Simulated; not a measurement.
# AlSiN (triplet): PBE, r2SCAN, PBE0, B3LYP, wB97M-V, B2PLYP over vertical spin and charge gaps, cc-pVTZ, part 2 of 3

Gaussian basis; cc-pVTZ, all electrons in the functionals, frozen cores in the correlation of double hybrids and RPA. Earlier steps stand in the parts before.

### 14 PBE0, charge 0, quintet

Input file in.yaml:

```yaml
crystal:
  periodic: [false, false, false]
  atoms:
    - {symbol: Al, position_ang: [0.000000, 0.000000, 2.168200]}
    - {symbol: Si, position_ang: [0.000000, 0.000000, -0.296000]}
    - {symbol: N, position_ang: [0.000000, 0.000000, -1.872200]}
basis:
  gaussian: {orbitals: cc-pVTZ}
magnetization: {spin_polarized: true, initial_magnetization: 4}
hamiltonian: {xc: {name: PBE0}}
output: {orbitals: {seedname: orbitals}}
```

Run with:

```console
$ dft run in.yaml --threads 2 --pin off --events-out ev --progress --plain --max-ram 16896MiB --backend cuda --devices 0, --max-vram 18GiB
```

Output, shortened:

```text
Functional definition: PBE0
  name "PBE0"
  cite "Adamo & Barone, J. Chem. Phys. 110, 6158 (1999) doi:10.1063/1.478522"
  cite "Perdew, Burke & Ernzerhof, Phys. Rev. Lett. 77, 3865 (1996) doi:10.1103/PhysRevLett.77.3865"
  parent pbe
[...]
747 factors; their error is unknown
[...]
mean field -15950.79403020 eV, -586.1808687732 hartree, gradient 5.1e-5 eV, S^2 6.015032; 3 other end points of the search recorded, 0 dependent functions left out
reference -15950.79405420 eV, -586.1808696552 hartree; 19, 15 occupied and 79, 83 virtual orbitals, 747 factors
Total energy: -15950.79405420 eV, -586.1808696552 hartree
```

It took 2.4 s on 1 × H100 (card shared with other runs) with 2 threads of AMD EPYC 7R13, shared host; peak host memory 0.81 GiB.

From the report: ⟨S²⟩ of the determinant 6.015 (pure quintet: 6.00).

From charge 0, triplet: +139.0 kJ/mol.

The fields below are evaluated on a grid from the run's orbitals.

Frontier orbitals at PBE0/cc-pVTZ (alpha spin), with the share of their density that lies nearest to each atom:

```
orbital  energy (eV)                      lies on
   HOMO        -5.34  Al1 63 %; Si2 27 %; N3 11 %
   LUMO        -1.78  Al1 54 %; Si2 37 %; N3 10 %
```

ELF in a plane through or near 3 of the atoms.

Ten even steps from '0' (0.00) to '9' (0.92):
```
0000000000000001111110000000
0000000000000122222332110000
0000000000001244444554420000
0000000000002466556677652000
0000001100002576666777763100
0000123321113688766778875200
0000356654333589765336886400
0001578876650058862001687510
0001689957844617840781277510
0002799725928825830883177510
0002799745928725831873167510
0002689947845717840781277510
0001578876651158862112587510
0000356654333489765336886400
0000123321113688766778875200
0000001100002576666777763100
0000000000002466555677652000
0000000000001244444554420000
0000000000000122222332100000
0000000000000001111110000000
```
The map spans 9.5 Å across and 5.2 Å up, centred on the molecule. Atoms in the plane (x, y in Å): Al1 (2.2, 0.0), Si2 (-0.3, 0.0), N3 (-1.9, 0.0).

On the surface of density 0.002 e/bohr³ the electrostatic potential runs from -1.55 V near N3 to 1.95 V near Al1.

The spin density lies nearest to Al1 45 %; N3 30 %; Si2 25 %.

### 15 PBE0, charge 1, doublet

in.yaml, as its differences from that of step 14:

```diff
@@ -8,3 +8,4 @@
   gaussian: {orbitals: cc-pVTZ}
-magnetization: {spin_polarized: true, initial_magnetization: 4}
+total_charge: 1
+magnetization: {spin_polarized: true, initial_magnetization: 1}
 hamiltonian: {xc: {name: PBE0}}
```

The command is unchanged.

Output, shortened:

```text
Functional definition: PBE0
  name "PBE0"
  cite "Adamo & Barone, J. Chem. Phys. 110, 6158 (1999) doi:10.1063/1.478522"
  cite "Perdew, Burke & Ernzerhof, Phys. Rev. Lett. 77, 3865 (1996) doi:10.1103/PhysRevLett.77.3865"
  parent pbe
[...]
747 factors; their error is unknown
[...]
mean field -15944.99049633 eV, -585.9675928373 hartree, gradient 6.0e-6 eV, S^2 0.969083; 4 other end points of the search recorded, 0 dependent functions left out
reference -15944.99052145 eV, -585.9675937604 hartree; 17, 16 occupied and 81, 82 virtual orbitals, 747 factors
Total energy: -15944.99052145 eV, -585.9675937604 hartree
```

Wall time 2.9 s (1 × H100 (card shared with other runs) with 2 threads of AMD EPYC 7R13, shared host); peak host memory 0.82 GiB.

From the report: ⟨S²⟩ of the determinant 0.969 (pure doublet: 0.75).

From charge 0, triplet: +699.0 kJ/mol.

Orbitals, density, ELF and potential are computed afterwards from the orbital file.

Frontier orbitals at PBE0/cc-pVTZ (alpha spin), with the share of their density that lies nearest to each atom:

```
orbital  energy (eV)                      lies on
   HOMO       -13.46  Al1 68 %; Si2 21 %; N3 11 %
   LUMO        -9.00   Al1 64 %; Si2 29 %; N3 7 %
```

ELF in a plane through or near 3 of the atoms.

Values, 10 rows by 14 columns:
```
0.00 0.00 0.00 0.00 0.00 0.01 0.02 0.01 0.00 0.00 0.01 0.01 0.00 0.00
0.00 0.00 0.00 0.02 0.09 0.16 0.30 0.20 0.03 0.06 0.47 0.60 0.11 0.00
0.00 0.00 0.02 0.13 0.30 0.38 0.61 0.55 0.15 0.24 0.86 0.97 0.71 0.02
0.00 0.00 0.11 0.51 0.74 0.69 0.59 0.78 0.61 0.47 0.38 0.97 0.99 0.22
0.00 0.00 0.27 0.77 0.63 0.78 0.43 0.16 0.87 0.07 0.76 0.47 1.00 0.52
0.00 0.00 0.32 0.80 0.45 0.73 0.76 0.26 0.89 0.10 0.68 0.24 1.00 0.59
0.00 0.00 0.19 0.68 0.84 0.77 0.18 0.50 0.79 0.23 0.15 0.81 1.00 0.38
0.00 0.00 0.05 0.29 0.52 0.55 0.70 0.73 0.36 0.41 0.85 0.99 0.95 0.08
0.00 0.00 0.01 0.08 0.21 0.30 0.52 0.44 0.09 0.16 0.78 0.92 0.49 0.01
0.00 0.00 0.00 0.00 0.02 0.05 0.11 0.06 0.01 0.01 0.12 0.13 0.01 0.00
```
The map spans 9.5 Å across and 5.2 Å up, centred on the molecule. Atoms in the plane (x, y in Å): Al1 (2.2, 0.0), Si2 (-0.3, 0.0), N3 (-1.9, 0.0).

On the surface of density 0.002 e/bohr³ the electrostatic potential runs from 2.99 V near N3 to 8.05 V near Al1.

The spin density lies nearest to N3 54 %; Si2 25 % (beta excess); Al1 21 %.

### 16 PBE0, charge 1, quartet

in.yaml, as its differences from that of step 15:

```diff
@@ -9,3 +9,3 @@
 total_charge: 1
-magnetization: {spin_polarized: true, initial_magnetization: 1}
+magnetization: {spin_polarized: true, initial_magnetization: 3}
 hamiltonian: {xc: {name: PBE0}}
```

Same command.

Output, shortened:

```text
Functional definition: PBE0
  name "PBE0"
  cite "Adamo & Barone, J. Chem. Phys. 110, 6158 (1999) doi:10.1063/1.478522"
  cite "Perdew, Burke & Ernzerhof, Phys. Rev. Lett. 77, 3865 (1996) doi:10.1103/PhysRevLett.77.3865"
  parent pbe
[...]
747 factors; their error is unknown
[...]
mean field -15943.54318333 eV, -585.9144050658 hartree, gradient 2.9e-5 eV, S^2 3.775647; 6 other end points of the search recorded, 0 dependent functions left out
reference -15943.54321044 eV, -585.9144060619 hartree; 18, 15 occupied and 80, 83 virtual orbitals, 747 factors
Total energy: -15943.54321044 eV, -585.9144060619 hartree
```

Wall time 2.2 s (1 × H100 (card shared with other runs) with 2 threads of AMD EPYC 7R13, shared host); peak host memory 0.82 GiB.

From the report: ⟨S²⟩ of the determinant 3.776 (pure quartet: 3.75).

From charge 0, triplet: +838.6 kJ/mol.

### 17 B3LYP, charge 0, triplet

in.yaml, as its differences from that of step 16:

```diff
@@ -8,5 +8,3 @@
   gaussian: {orbitals: cc-pVTZ}
-total_charge: 1
-magnetization: {spin_polarized: true, initial_magnetization: 3}
-hamiltonian: {xc: {name: PBE0}}
-output: {orbitals: {seedname: orbitals}}
+magnetization: {spin_polarized: true, initial_magnetization: 2}
+hamiltonian: {xc: {name: B3LYP}}
```

Same command.

Output, shortened:

```text
Functional definition: B3LYP
  name "B3LYP"
  cite "Stephens, Devlin, Chabalowski & Frisch, J. Phys. Chem. 98, 11623 (1994) doi:10.1021/j100096a001"
  cite "Becke, Phys. Rev. A 38, 3098 (1988) doi:10.1103/PhysRevA.38.3098"
  cite "Lee, Yang & Parr, Phys. Rev. B 37, 785 (1988) doi:10.1103/PhysRevB.37.785"
  cite "Vosko, Wilk & Nusair, Can. J. Phys. 58, 1200 (1980) doi:10.1139/p80-159"
[...]
744 factors; their error is unknown
[...]
mean field -15961.50125277 eV, -586.5743519452 hartree, gradient 4.1e-6 eV, S^2 2.049805; 5 other end points of the search recorded, 0 dependent functions left out
reference -15961.50144522 eV, -586.5743590177 hartree; 18, 16 occupied and 80, 82 virtual orbitals, 744 factors
Total energy: -15961.50144522 eV, -586.5743590177 hartree
```

Run time: 4.8 s. Hardware: 1 × H100 (card shared with other runs) with 2 threads of AMD EPYC 7R13, shared host; peak host memory 0.82 GiB.

From the report: ⟨S²⟩ of the determinant 2.050 (pure triplet: 2.00).

### 18 B3LYP, charge 0, singlet

in.yaml, as its differences from that of step 17:

```diff
@@ -8,3 +8,3 @@
   gaussian: {orbitals: cc-pVTZ}
-magnetization: {spin_polarized: true, initial_magnetization: 2}
+magnetization: {spin_polarized: true, initial_magnetization: 0}
 hamiltonian: {xc: {name: B3LYP}}
```

Run with:

```console
$ dft run in.yaml --threads 1 --pin off --events-out ev --progress --plain --max-ram 2816MiB --backend cpu
```

Output, shortened:

```text
Functional definition: B3LYP
  name "B3LYP"
  cite "Stephens, Devlin, Chabalowski & Frisch, J. Phys. Chem. 98, 11623 (1994) doi:10.1021/j100096a001"
  cite "Becke, Phys. Rev. A 38, 3098 (1988) doi:10.1103/PhysRevA.38.3098"
  cite "Lee, Yang & Parr, Phys. Rev. B 37, 785 (1988) doi:10.1103/PhysRevB.37.785"
  cite "Vosko, Wilk & Nusair, Can. J. Phys. 58, 1200 (1980) doi:10.1139/p80-159"
[...]
744 factors; their error is unknown
[...]
mean field -15962.99757547 eV, -586.6293407900 hartree, gradient 1.2e-5 eV, S^2 0.000000; 3 other end points of the search recorded, 0 dependent functions left out
reference -15962.99777356 eV, -586.6293480699 hartree; 17, 17 occupied and 81, 81 virtual orbitals, 744 factors
Total energy: -15962.99777356 eV, -586.6293480699 hartree
```

It took 6.5 s on 1 thread of AMD EPYC 7R13, shared host; peak memory 0.31 GiB.

From the report: ⟨S²⟩ of the determinant 0.000 (pure singlet: 0.00).

From charge 0, triplet: -144.4 kJ/mol.

### 19 B3LYP, charge 0, quintet

in.yaml, as its differences from that of step 18:

```diff
@@ -8,3 +8,3 @@
   gaussian: {orbitals: cc-pVTZ}
-magnetization: {spin_polarized: true, initial_magnetization: 0}
+magnetization: {spin_polarized: true, initial_magnetization: 4}
 hamiltonian: {xc: {name: B3LYP}}
```

Run with:

```console
$ dft run in.yaml --threads 2 --pin off --events-out ev --progress --plain --max-ram 16896MiB --backend cuda --devices 0, --max-vram 18GiB
```

Output, shortened:

```text
Functional definition: B3LYP
  name "B3LYP"
  cite "Stephens, Devlin, Chabalowski & Frisch, J. Phys. Chem. 98, 11623 (1994) doi:10.1021/j100096a001"
  cite "Becke, Phys. Rev. A 38, 3098 (1988) doi:10.1103/PhysRevA.38.3098"
  cite "Lee, Yang & Parr, Phys. Rev. B 37, 785 (1988) doi:10.1103/PhysRevB.37.785"
  cite "Vosko, Wilk & Nusair, Can. J. Phys. 58, 1200 (1980) doi:10.1139/p80-159"
[...]
744 factors; their error is unknown
[...]
mean field -15959.77615004 eV, -586.5109555892 hartree, gradient 5.6e-5 eV, S^2 6.013753; 5 other end points of the search recorded, 0 dependent functions left out
reference -15959.77634161 eV, -586.5109626291 hartree; 19, 15 occupied and 79, 83 virtual orbitals, 744 factors
Total energy: -15959.77634161 eV, -586.5109626291 hartree
```

Run time: 2.8 s. Hardware: 1 × H100 (card shared with other runs) with 2 threads of AMD EPYC 7R13, shared host; peak host memory 0.81 GiB.

From the report: ⟨S²⟩ of the determinant 6.014 (pure quintet: 6.00).

From charge 0, triplet: +166.4 kJ/mol.

### 20 B3LYP, charge 1, doublet

in.yaml, as its differences from that of step 19:

```diff
@@ -8,3 +8,4 @@
   gaussian: {orbitals: cc-pVTZ}
-magnetization: {spin_polarized: true, initial_magnetization: 4}
+total_charge: 1
+magnetization: {spin_polarized: true, initial_magnetization: 1}
 hamiltonian: {xc: {name: B3LYP}}
```

Launched as before.

Output, shortened:

```text
Functional definition: B3LYP
  name "B3LYP"
  cite "Stephens, Devlin, Chabalowski & Frisch, J. Phys. Chem. 98, 11623 (1994) doi:10.1021/j100096a001"
  cite "Becke, Phys. Rev. A 38, 3098 (1988) doi:10.1103/PhysRevA.38.3098"
  cite "Lee, Yang & Parr, Phys. Rev. B 37, 785 (1988) doi:10.1103/PhysRevB.37.785"
  cite "Vosko, Wilk & Nusair, Can. J. Phys. 58, 1200 (1980) doi:10.1139/p80-159"
[...]
744 factors; their error is unknown
[...]
mean field -15954.36738858 eV, -586.3121872716 hartree, gradient 9.1e-6 eV, S^2 0.865319; 3 other end points of the search recorded, 0 dependent functions left out
reference -15954.36758871 eV, -586.3121946265 hartree; 17, 16 occupied and 81, 82 virtual orbitals, 744 factors
Total energy: -15954.36758871 eV, -586.3121946265 hartree
```

Run time: 2.3 s. Hardware: 1 × H100 (card shared with other runs) with 2 threads of AMD EPYC 7R13, shared host; peak host memory 0.81 GiB.

From the report: ⟨S²⟩ of the determinant 0.865 (pure doublet: 0.75).

From charge 0, triplet: +688.3 kJ/mol.

### 21 B3LYP, charge 1, quartet

in.yaml, as its differences from that of step 20:

```diff
@@ -9,3 +9,3 @@
 total_charge: 1
-magnetization: {spin_polarized: true, initial_magnetization: 1}
+magnetization: {spin_polarized: true, initial_magnetization: 3}
 hamiltonian: {xc: {name: B3LYP}}
```

Launched as before.

Output, shortened:

```text
Functional definition: B3LYP
  name "B3LYP"
  cite "Stephens, Devlin, Chabalowski & Frisch, J. Phys. Chem. 98, 11623 (1994) doi:10.1021/j100096a001"
  cite "Becke, Phys. Rev. A 38, 3098 (1988) doi:10.1103/PhysRevA.38.3098"
  cite "Lee, Yang & Parr, Phys. Rev. B 37, 785 (1988) doi:10.1103/PhysRevB.37.785"
  cite "Vosko, Wilk & Nusair, Can. J. Phys. 58, 1200 (1980) doi:10.1139/p80-159"
[...]
744 factors; their error is unknown
[...]
mean field -15952.70823559 eV, -586.2512145239 hartree, gradient 2.8e-5 eV, S^2 3.773209; 10 other end points of the search recorded, 0 dependent functions left out
reference -15952.70843577 eV, -586.2512218805 hartree; 18, 15 occupied and 80, 83 virtual orbitals, 744 factors
Total energy: -15952.70843577 eV, -586.2512218805 hartree
```

Wall time 2.4 s (1 × H100 (card shared with other runs) with 2 threads of AMD EPYC 7R13, shared host); peak host memory 0.82 GiB.

From the report: ⟨S²⟩ of the determinant 3.773 (pure quartet: 3.75).

From charge 0, triplet: +848.4 kJ/mol.

### 22 wB97M-V, charge 0, triplet

in.yaml, as its differences from that of step 21:

```diff
@@ -8,4 +8,4 @@
   gaussian: {orbitals: cc-pVTZ}
-total_charge: 1
-magnetization: {spin_polarized: true, initial_magnetization: 3}
-hamiltonian: {xc: {name: B3LYP}}
+magnetization: {spin_polarized: true, initial_magnetization: 2}
+hamiltonian: {xc: {name: wB97M-V}}
+output: {orbitals: {seedname: orbitals}}
```

Launched as before.

Output, shortened:

```text
Functional definition: wB97M-V
  name "wB97M-V"
  cite "Mardirossian & Head-Gordon, J. Chem. Phys. 144, 214110 (2016) doi:10.1063/1.4952647"
  cite "Becke, J. Chem. Phys. 107, 8554 (1997) doi:10.1063/1.475007"
  cite "Vydrov & Van Voorhis, J. Chem. Phys. 133, 244103 (2010) doi:10.1063/1.3521275"
  # Of w^i u^j: cxij and so on, Table III.
[...]
  gx(w, u) = 1 - cx + cx01*u + cx10*w
[...]
      + integral(e_c_pw_mod_opposite_spin*gos(b97_w_opposite, b97_u_opposite)) + vv10(b, c)
732 factors; their error is unknown
142 factors; integrals over basis functions are off by at most 1.1e-4 eV
[...]
mean field -15958.96627999 eV, -586.4811934136 hartree, gradient 2.1e-6 eV, S^2 2.010145; 3 other end points of the search recorded, 0 dependent functions left out
reference -15958.96631365 eV, -586.4811946509 hartree; 18, 16 occupied and 80, 82 virtual orbitals, 732 factors
Total energy: -15958.96631365 eV, -586.4811946509 hartree
```

It took 7 s on 1 × H100 (card shared with other runs) with 2 threads of AMD EPYC 7R13, shared host; peak host memory 0.91 GiB.

From the report: ⟨S²⟩ of the determinant 2.010 (pure triplet: 2.00).

### 23 wB97M-V, charge 0, singlet

in.yaml, as its differences from that of step 22:

```diff
@@ -8,3 +8,3 @@
   gaussian: {orbitals: cc-pVTZ}
-magnetization: {spin_polarized: true, initial_magnetization: 2}
+magnetization: {spin_polarized: true, initial_magnetization: 0}
 hamiltonian: {xc: {name: wB97M-V}}
```

Run with:

```console
$ dft run in.yaml --threads 1 --pin off --events-out ev --progress --plain --max-ram 2816MiB --backend cpu
```

Output, shortened:

```text
Functional definition: wB97M-V
  name "wB97M-V"
  cite "Mardirossian & Head-Gordon, J. Chem. Phys. 144, 214110 (2016) doi:10.1063/1.4952647"
  cite "Becke, J. Chem. Phys. 107, 8554 (1997) doi:10.1063/1.475007"
  cite "Vydrov & Van Voorhis, J. Chem. Phys. 133, 244103 (2010) doi:10.1063/1.3521275"
  # Of w^i u^j: cxij and so on, Table III.
[...]
  gx(w, u) = 1 - cx + cx01*u + cx10*w
[...]
      + integral(e_c_pw_mod_opposite_spin*gos(b97_w_opposite, b97_u_opposite)) + vv10(b, c)
732 factors; their error is unknown
142 factors; integrals over basis functions are off by at most 1.1e-4 eV
[...]
mean field -15960.60343825 eV, -586.5413578701 hartree, gradient 8.8e-6 eV, S^2 0.000000; 4 other end points of the search recorded, 0 dependent functions left out
reference -15960.60347321 eV, -586.5413591549 hartree; 17, 17 occupied and 81, 81 virtual orbitals, 732 factors
Total energy: -15960.60347321 eV, -586.5413591549 hartree
```

It took 24 s on 1 thread of AMD EPYC 7R13, shared host; peak memory 0.43 GiB.

From the report: ⟨S²⟩ of the determinant 0.000 (pure singlet: 0.00).

From charge 0, triplet: -158.0 kJ/mol.

(Part 2 of 3 ends here.)
